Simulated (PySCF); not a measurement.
HLi, charge +1, doublet, at the geometry of the source list (a state made from the parent by changing its charge; the spin is typed, not shown lowest); PW91/6-311G** (PySCF).

PySCF was given this input:
```python
from pyscf import gto, scf, dft

mol = gto.Mole()
mol.atom = '''
    Li    0.00000000    0.00000000    0.82000000
    H     0.00000000    0.00000000   -0.82000000
'''
mol.basis = '6-311g**'
mol.charge = 1
mol.spin = 1
mol.verbose = 4
mol.build()

mf = dft.UKS(mol)
mf.xc = 'pw91,pw91'
mf.kernel()
```

Output, abridged:

```
PySCF version 2.14.0

[INPUT] verbose = 4
[INPUT] num. atoms = 2
[INPUT] num. electrons = 3
[INPUT] charge = 1
[INPUT] spin (= nelec alpha-beta = 2S) = 1
[INPUT] symmetry False subgroup None
[INPUT] Mole.unit = angstrom
[INPUT] Symbol           X                Y                Z      unit          X                Y                Z       unit  Magmom
[INPUT]  1 Li     0.000000000000   0.000000000000   0.820000000000 AA    0.000000000000   0.000000000000   1.549575422143 Bohr   0.0
[INPUT]  2 H      0.000000000000   0.000000000000  -0.820000000000 AA    0.000000000000   0.000000000000  -1.549575422143 Bohr   0.0

nuclear repulsion = 0.968007093146342
number of shells = 12
number of NR pGTOs = 39
number of NR cGTOs = 24
basis = 6-311g**
ecp = {}

******** <class 'pyscf.dft.uks.UKS'> ********
method = UKS
initial guess = minao
damping factor = 0
level_shift factor = 0
DIIS = <class 'pyscf.scf.diis.CDIIS'>
diis_start_cycle = 1
diis_space = 8
diis_damp = 0
SCF conv_tol = 1e-09
SCF conv_tol_grad = None
SCF max_cycles = 50
direct_scf = True
direct_scf_tol = 1e-13
number electrons alpha = 2  beta = 1
XC library pyscf.dft.libxc version 7.1.2
    S. Lehtola, C. Steigemann, M. J. T. Oliveira, and M. A. L. Marques,  SoftwareX 7, 1–5 (2018)
XC functionals = pw91,pw91
    J. P. Perdew. In P. Ziesche and H. Eschrig, editors, Proceedings of the 75. WE-Heraeus-Seminar and 21st Annual International Symposium on Electronic Structure of Solids, 11. Berlin, 1991. Akademie Verlag.
    J. P. Perdew, J. A. Chevary, S. H. Vosko, K. A. Jackson, M. R. Pederson, D. J. Singh, and C. Fiolhais,  Phys. Rev. B 46, 6671 (1992)
    J. P. Perdew, J. A. Chevary, S. H. Vosko, K. A. Jackson, M. R. Pederson, D. J. Singh, and C. Fiolhais,  Phys. Rev. B 48, 4978 (1993)
    J. P. Perdew. In P. Ziesche and H. Eschrig, editors, Proceedings of the 75. WE-Heraeus-Seminar and 21st Annual International Symposium on Electronic Structure of Solids, 11. Berlin, 1991. Akademie Verlag.
    J. P. Perdew, J. A. Chevary, S. H. Vosko, K. A. Jackson, M. R. Pederson, D. J. Singh, and C. Fiolhais,  Phys. Rev. B 46, 6671 (1992)
    J. P. Perdew, J. A. Chevary, S. H. Vosko, K. A. Jackson, M. R. Pederson, D. J. Singh, and C. Fiolhais,  Phys. Rev. B 48, 4978 (1993)
radial grids:
    Treutler-Ahlrichs [JCP 102, 346 (1995); DOI:10.1063/1.469408] (M4) radial grids

becke partition: Becke, JCP 88, 2547 (1988); DOI:10.1063/1.454033
pruning grids: <function nwchem_prune>
grids dens level: 3
symmetrized grids: False
atomic radii adjust function: <function treutler_atomic_radii_adjust>
small_rho_cutoff = 0
Set gradient conv threshold to 3.16228e-05
tot grids = 23536
init E= -7.93884740301898

cycle= 1 E= -7.75510100442178  delta_E= 0.184  |g|= 0.0773  |ddm|= 0.563
cycle= 2 E= -7.7637115664249  delta_E= -0.00861  |g|= 0.0109  |ddm|= 0.156
cycle= 3 E= -7.76385410479124  delta_E= -0.000143  |g|= 0.000287  |ddm|= 0.0181
cycle= 4 E= -7.76385417558162  delta_E= -7.08e-08  |g|= 4.69e-05  |ddm|= 0.000537
cycle= 5 E= -7.76385417631343  delta_E= -7.32e-10  |g|= 9.68e-06  |ddm|= 2.48e-05
Extra cycle  E= -7.76385417633866  delta_E= -2.52e-11  |g|= 2.05e-06  |ddm|= 5.15e-06
converged SCF energy = -7.76385417633866  <S^2> = 0.75000181  2S+1 = 2.0000018
```
